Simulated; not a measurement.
# Ladder of methods for the band gap of rock-salt SrO

Reference value: 5.63 eV (measured, zero-point renormalisation of 326 meV (computed, non-adiabatic AHC, without the lattice-expansion part) added back here to the 80 K gap 5.3 eV; inputs from Miglio et al. (2020), arXiv:2011.12765).

Q: Which of these levels comes closest to the reference?
(A) PBE+SOC
(B) PBE-D3(BJ)
(C) dielectric-dependent PBE hybrid
(D) Hartree–Fock

A: C, dielectric-dependent PBE hybrid

| level (code) | value (eV) | cell (Å³/atom) | error (eV) |
|---|---|---|---|
| PBE+SOC | 3.30 (indirect) | 17.17 | -2.33 |
| PBE-D3(BJ) | 3.32 | 17.07 | -2.31 |
| dielectric-dependent PBE hybrid | 5.65 | 17.17 | +0.02 |
| Hartree–Fock | 12.86 | 17.17 | +7.23 |

Of the ranked levels dielectric-dependent PBE hybrid (+0.02 eV) comes nearest. Among them Hartree–Fock (+7.23 eV) misses by most. Of the ranked levels only dielectric-dependent PBE hybrid lands within 1 eV.

Semilocal Kohn–Sham gaps run low as a rule, and all computed gaps are for a static lattice, while measured ones hold electron–phonon shifts unless said otherwise. Spin–orbit coupling is included only where a level's name says +SOC; with heavier elements it mostly lowers gaps and can invert bands.  The dielectric-dependent PBE hybrid took an exact-exchange fraction of 0.264 (1/ε∞ as computed). PBE-D3(BJ): the gap is read on the k mesh or supercell of the run alone and can be too large. Values are at the measured cell; PBE-D3(BJ) at the level's own relaxed cell. Cutoffs and k meshes differ between the levels. The program's density-functional and Hartree–Fock values are scalar-relativistic unless marked +SOC, with PAW data made under PBE.

Differences are worked out from the printed values.
